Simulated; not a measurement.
Rock-salt NaBr was calculated with BLYP (PAW).

Numerical settings: plane-wave cutoff 520 eV, 10×10×10 k mesh, Fermi–Dirac smearing 0.01 eV, scalar-relativistic PAW data made under PBE.

The direct gap at Γ against volume; x = 100 ln(V/28.740 Å³). One gap is withheld.

| V (Å³/atom) | x | gap (eV) |
|---|---|---|
| 27.015 | -6.19 | ? |
| 27.590 | -4.08 | 4.092 |
| 28.165 | -2.02 | 4.032 |
| 28.740 | 0.00 | 3.975 |
| 29.315 | 1.98 | 3.921 |
| 29.889 | 3.92 | 3.870 |
| 30.464 | 5.83 | 3.821 |

Question: Fit a straight line to the rows shown, give the volume deformation potential and predict the withheld gap.

Answer: Means of the 6 rows: x̄ = 0.938, ȳ = 3.9518 eV. Σ(x − x̄)(y − ȳ) = -1.8784 and Σ(x − x̄)² = 68.720, so the slope is -0.0273 eV per unit of x, and dE_g/d ln V = -2.7 eV. At x = -6.19: 3.9518 + (-0.0273) × (-6.19 − (0.938)) = 4.146 eV. The run gives 4.155 eV, 0.009 eV above the line, as the curve bends the same way over all rows.

Measured, for comparison: band gap 7.1 eV (temperature not stated, not corrected to a static lattice; as tabulated in Aguado et al. (1998), arXiv:cond-mat/9809176).

Spin–orbit coupling is not included.
